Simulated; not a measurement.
# C₆H₁₄O: single points with varied inputs, part 2 of 2

Gaussian basis; the settings change from run to run. Earlier steps stand in the parts before.

## Step 6: B2PLYP/def2-TZVP

The input, in.yaml:

```yaml
crystal:
  periodic: [false, false, false]
  atoms:
    - {symbol: C, position_ang: [1.066408, -2.085641, -1.687181]}
    - {symbol: C, position_ang: [0.751864, -0.683943, -1.225367]}
    - {symbol: O, position_ang: [0.013749, -0.781561, -0.033273]}
    - {symbol: C, position_ang: [-0.385763, 0.430262, 0.605801]}
    - {symbol: C, position_ang: [-1.294701, 1.255448, -0.298031]}
    - {symbol: C, position_ang: [-1.157154, -0.043014, 1.825785]}
    - {symbol: C, position_ang: [0.826322, 1.246721, 1.040123]}
    - {symbol: H, position_ang: [0.146197, -2.646443, -1.862194]}
    - {symbol: H, position_ang: [1.650176, -2.615535, -0.931965]}
    - {symbol: H, position_ang: [1.640457, -2.061668, -2.616283]}
    - {symbol: H, position_ang: [1.684194, -0.124875, -1.067412]}
    - {symbol: H, position_ang: [0.180482, -0.154848, -2.000245]}
    - {symbol: H, position_ang: [-2.125065, 0.644199, -0.658691]}
    - {symbol: H, position_ang: [-0.758807, 1.658067, -1.160070]}
    - {symbol: H, position_ang: [-1.706402, 2.101833, 0.256072]}
    - {symbol: H, position_ang: [-1.520136, 0.805489, 2.409264]}
    - {symbol: H, position_ang: [-0.515042, -0.656415, 2.460825]}
    - {symbol: H, position_ang: [-2.011856, -0.648452, 1.517935]}
    - {symbol: H, position_ang: [1.376723, 1.648230, 0.186777]}
    - {symbol: H, position_ang: [1.504874, 0.629106, 1.632768]}
    - {symbol: H, position_ang: [0.508780, 2.093543, 1.652463]}
basis:
  gaussian: {orbitals: def2-TZVP}
hamiltonian: {xc: {name: B2PLYP}}
```

The run is started by

```console
$ dft run in.yaml --threads 2 --pin off --events-out ev --progress --plain --max-ram 22528MiB --backend cuda --devices 0, --max-vram 18GiB
```

The log of the run (excerpt; [...] marks lines left out):

```text
Functional definition: B2PLYP
  name "B2PLYP"
  cite "Grimme, J. Chem. Phys. 124, 034108 (2006) doi:10.1063/1.2148954"
  cite "Becke, Phys. Rev. A 38, 3098 (1988) doi:10.1103/PhysRevA.38.3098"
  cite "Lee, Yang & Parr, Phys. Rev. B 37, 785 (1988) doi:10.1103/PhysRevB.37.785"
[...]
2098 factors; integrals over basis functions are off by at most 1.2e-3 eV
[...]
mean field -8481.81634814 eV, -311.7010016127 hartree, gradient 9.4e-6 eV, S^2 0.000000; 0 other end points of the search recorded, 0 dependent functions left out
7 core orbitals not correlated: weight in the atoms' cores, before any rotation towards them, 1.000 or more for the frozen orbitals, at most 0.000 for the correlated occupied ones
reference -8481.81656837 eV, -311.7010097057 hartree; 22, 22 occupied and 272, 272 virtual orbitals, 2098 factors
second order -41.45245492 eV of doubles, -0.00000000 eV of singles
Total energy: -8493.00873119 eV, -312.1123141033 hartree
```

It took 3.1 s on 1 × H100 (card shared with other runs) with 2 threads of AMD EPYC 7R13, shared host; peak host memory 1.5 GiB.

## Step 7: r2SCAN50/cc-pVTZ-DK

Set apart from the defaults: charge +1, multiplicity 2, restricted open-shell orbitals, D4 dispersion, high accuracy, the search for lower states set to full.

in.yaml, as its differences from that of step 6:

```diff
@@ -25,3 +25,8 @@
 basis:
-  gaussian: {orbitals: def2-TZVP}
-hamiltonian: {xc: {name: B2PLYP}}
+  gaussian: {orbitals: cc-pVTZ-DK}
+total_charge: 1
+magnetization: {spin_polarized: false, initial_magnetization: 1}
+hamiltonian: {xc: {name: r2SCAN50}, dispersion: d4}
+accuracy: high
+scf: {lower_state_search: full}
+output: {forces: true}
```

The command is unchanged.

The log of the run (excerpt; [...] marks lines left out):

```text
Functional definition: r2SCAN50
  name "r2SCAN50"
  cite "Bursch, Neugebauer, Ehlert & Grimme, J. Chem. Phys. 156, 134105 (2022) doi:10.1063/5.0086040"
  cite "Furness, Kaplan, Ning, Perdew & Sun, J. Phys. Chem. Lett. 11, 8208 (2020) doi:10.1021/acs.jpclett.0c02405"
  cite "Furness, Kaplan, Ning, Perdew & Sun, J. Phys. Chem. Lett. 11, 9248 (2020) doi:10.1021/acs.jpclett.0c03077"
  parent r2scan
[...]
7594 factors; integrals over basis functions are off by at most 2.4e-8 eV
[...]
mean field -8488.81147040 eV, -311.9580676140 hartree, gradient 8.2e-8 eV, S^2 0.750000; 7 other end points of the search recorded, 0 dependent functions left out
[...]
reference -8488.81147226 eV, -311.9580676826 hartree; 29, 28 occupied and 377, 378 virtual orbitals, 7594 factors
Total energy: -8488.94809138 eV, -311.9630883425 hartree
Relativity: scalar
[...]
Atom 11 at     0.180482    -0.154848    -2.000245 Å, force    -0.096928     0.106358     0.665154 eV/Å
Atom 12 at    -2.125065     0.644199    -0.658691 Å, force     0.213792     0.238920     0.153526 eV/Å
Atom 13 at    -0.758807     1.658067    -1.160070 Å, force    -0.146778    -0.095635     0.309628 eV/Å
Atom 14 at    -1.706402     2.101833     0.256072 Å, force     0.297229    -0.476142     0.037036 eV/Å
Atom 15 at    -1.520136     0.805489     2.409264 Å, force     0.186417    -0.297132    -0.299469 eV/Å
Atom 16 at    -0.515042    -0.656415     2.460825 Å, force    -0.226627     0.233823    -0.137439 eV/Å
Atom 17 at    -2.011856    -0.648452     1.517935 Å, force     0.224561     0.232168     0.144536 eV/Å
Atom 18 at     1.376723     1.648230     0.186777 Å, force    -0.218168    -0.097310     0.264077 eV/Å
Atom 19 at     1.504874     0.629106     1.632768 Å, force    -0.226188     0.243923    -0.125760 eV/Å
Atom 20 at     0.508780     2.093543     1.652463 Å, force    -0.169155    -0.477015    -0.252471 eV/Å
Dipole moment:     0.157153     0.135757    -0.255654 e Å
```

It took 71 s on 1 × H100 (card shared with other runs) with 2 threads of AMD EPYC 7R13, shared host; peak host memory 2.1 GiB.

Largest force 2.333 eV/Å.

## Step 8: PBE/aug-cc-pVDZ

Set apart from the defaults: D3(BJ) with three-body dispersion.

in.yaml, as its differences from that of step 7:

```diff
@@ -25,8 +25,4 @@
 basis:
-  gaussian: {orbitals: cc-pVTZ-DK}
-total_charge: 1
-magnetization: {spin_polarized: false, initial_magnetization: 1}
-hamiltonian: {xc: {name: r2SCAN50}, dispersion: d4}
-accuracy: high
-scf: {lower_state_search: full}
+  gaussian: {orbitals: aug-cc-pVDZ}
+hamiltonian: {xc: {name: PBE}, dispersion: d3bjatm}
 output: {forces: true}
```

Same command.

The log of the run (excerpt; [...] marks lines left out):

```text
Functional definition: PBE
  name "PBE"
  cite "Perdew, Burke & Ernzerhof, Phys. Rev. Lett. 77, 3865 (1996) doi:10.1103/PhysRevLett.77.3865"
  parent pbe
[...]
2479 factors; their error is unknown
[...]
mean field -8487.14083893 eV, -311.8966730399 hartree, gradient 5.1e-5 eV, S^2 0.000000; 0 other end points of the search recorded, 0 dependent functions left out
[...]
reference -8487.14096894 eV, -311.8966778177 hartree; 29, 29 occupied and 258, 258 virtual orbitals, 2479 factors
Total energy: -8487.60852559 eV, -311.9138602078 hartree
Atom 0 at     1.066408    -2.085641    -1.687181 Å, force    -0.011623     0.050568     0.017937 eV/Å
Atom 1 at     0.751864    -0.683943    -1.225367 Å, force     0.152029    -0.029286    -0.242692 eV/Å
Atom 2 at     0.013749    -0.781561    -0.033273 Å, force    -0.176943    -0.719418     0.288031 eV/Å
[...]
Atom 11 at     0.180482    -0.154848    -2.000245 Å, force    -0.231310     0.226433    -0.326709 eV/Å
Atom 12 at    -2.125065     0.644199    -0.658691 Å, force    -0.334956    -0.236102    -0.144222 eV/Å
Atom 13 at    -0.758807     1.658067    -1.160070 Å, force     0.209275     0.165512    -0.345266 eV/Å
Atom 14 at    -1.706402     2.101833     0.256072 Å, force    -0.164898     0.340250     0.210997 eV/Å
Atom 15 at    -1.520136     0.805489     2.409264 Å, force    -0.143603     0.334146     0.231119 eV/Å
Atom 16 at    -0.515042    -0.656415     2.460825 Å, force     0.253005    -0.248559     0.264376 eV/Å
Atom 17 at    -2.011856    -0.648452     1.517935 Å, force    -0.349544    -0.245199    -0.115620 eV/Å
Atom 18 at     1.376723     1.648230     0.186777 Å, force     0.222669     0.164168    -0.338048 eV/Å
Atom 19 at     1.504874     0.629106     1.632768 Å, force     0.272134    -0.238474     0.239818 eV/Å
Atom 20 at     0.508780     2.093543     1.652463 Å, force    -0.117378     0.341268     0.240524 eV/Å
Dipole moment:     0.041089     0.214074    -0.067336 e Å
```

Run time: 4.1 s. Hardware: 1 × H100 (card shared with other runs) with 2 threads of AMD EPYC 7R13, shared host; peak host memory 0.89 GiB.

Largest force 0.795 eV/Å, dipole 1.10 D.

## Step 9: B97M-V/def2-mTZVPP

This run has multiplicity 3.

in.yaml, as its differences from that of step 8:

```diff
@@ -25,4 +25,5 @@
 basis:
-  gaussian: {orbitals: aug-cc-pVDZ}
-hamiltonian: {xc: {name: PBE}, dispersion: d3bjatm}
+  gaussian: {orbitals: def2-mTZVPP}
+magnetization: {spin_polarized: true, initial_magnetization: 2}
+hamiltonian: {xc: {name: B97M-V}}
 output: {forces: true}
```

The run is started by

```console
$ dft run in.yaml --threads 2 --pin off --events-out ev --progress --plain --max-ram 22528MiB --backend cpu
```

The log of the run (excerpt; [...] marks lines left out):

```text
Functional definition: B97M-V
  name "B97M-V"
  cite "Mardirossian & Head-Gordon, J. Chem. Phys. 142, 074111 (2015) doi:10.1063/1.4907719"
  cite "Becke, J. Chem. Phys. 107, 8554 (1997) doi:10.1063/1.475007"
  cite "Vydrov & Van Voorhis, J. Chem. Phys. 133, 244103 (2010) doi:10.1063/1.3521275"
  # Of w^i u^j: cxij and so on, Table III.
[...]
  gx(w, u) = cx00 + cx01*u + cx02*u^2 + (cx10 + cx11*u)*w
  gss(w, u) = css00 + css02*u^2 + css10*w + (css32*w^3 + css42*w^4)*u^2
  gos(w, u) = cos00 + cos01*u + cos03*u^3 + cos10*w + cos32*w^3*u^2
[...]
      + integral(e_c_pw_mod_opposite_spin*gos(b97_w_opposite, b97_u_opposite)) + vv10(b, c)
2067 factors; their error is unknown
[...]
mean field -8492.24351049 eV, -312.0841927613 hartree, gradient 5.8e-6 eV, S^2 2.004176; 6 other end points of the search recorded, 0 dependent functions left out
[...]
Atom 11 at     0.180482    -0.154848    -2.000245 Å, force    -0.300605     0.326968     0.451896 eV/Å
Atom 12 at    -2.125065     0.644199    -0.658691 Å, force     0.192593     0.098955     0.087245 eV/Å
Atom 13 at    -0.758807     1.658067    -1.160070 Å, force    -0.084015    -0.113631     0.215145 eV/Å
Atom 14 at    -1.706402     2.101833     0.256072 Å, force     0.008231     0.395961     0.820402 eV/Å
Atom 15 at    -1.520136     0.805489     2.409264 Å, force    -0.021758     0.518792     0.040831 eV/Å
Atom 16 at    -0.515042    -0.656415     2.460825 Å, force    -0.122369     0.122557    -0.063084 eV/Å
Atom 17 at    -2.011856    -0.648452     1.517935 Å, force     0.112621     0.121564     0.077794 eV/Å
Atom 18 at     1.376723     1.648230     0.186777 Å, force    -0.162039    -0.119844     0.166186 eV/Å
Atom 19 at     1.504874     0.629106     1.632768 Å, force    -0.159634     0.108389    -0.135971 eV/Å
Atom 20 at     0.508780     2.093543     1.652463 Å, force    -0.751943     0.398772     0.356785 eV/Å
Dipole moment:     0.183187    -0.082300    -0.296962 e Å
```

Wall time 64 s (2 threads of AMD EPYC 7R13, shared host); peak memory 1.1 GiB.

Largest force 3.633 eV/Å, dipole 1.72 D, ⟨S²⟩ 2.004.

## Step 10: All runs side by side

```
              level  charge  multiplicity  geometry  functions  energy (eV)   time
LC-wPBE/aug-cc-pVDZ       0             1   relaxed        287    -8493.743    3 s
   RPBE/def2-mTZVPP       0             1   relaxed        208    -8502.249   21 s
        BLYP/6-31G*       0             1   relaxed        133    -8492.813  2.3 s
        SPW92/6-31G       0             1   relaxed         91    -8419.053  7.5 s
   B2PLYP/def2-TZVP       0             1   relaxed        301    -8493.009  3.1 s
r2SCAN50/cc-pVTZ-DK       1             2   relaxed        406    -8488.948   71 s
    PBE/aug-cc-pVDZ       0             1   relaxed        287    -8487.609  4.1 s
 B97M-V/def2-mTZVPP       0             3   relaxed        208    -8492.244   64 s
```

## Step 11: What came out

What follows sums up all 2 parts.

| quantity | value |
| --- | --- |
| runs | 8 |
| quickest | BLYP/6-31G*, 2.3 s |
| slowest | r2SCAN50/cc-pVTZ-DK, 71 s |
| spread of total energies, same state and geometry | 83.2 eV |
| dipole, same state and geometry | 1.10 to 1.26 D |

In words: Run time spans a factor of 30, from BLYP/6-31G* to r2SCAN50/cc-pVTZ-DK. The jobs differ in tasks and options as well as level. The totals spread over 83 eV; they can't be compared across methods or bases. At the PBE0-D4/def2-TZVP geometry and in the same state, the sound runs without point charges leave forces up to 0.98 eV/Å (SPW92/6-31G). At that geometry and state the dipole changes by 15 % between the lowest and highest value.
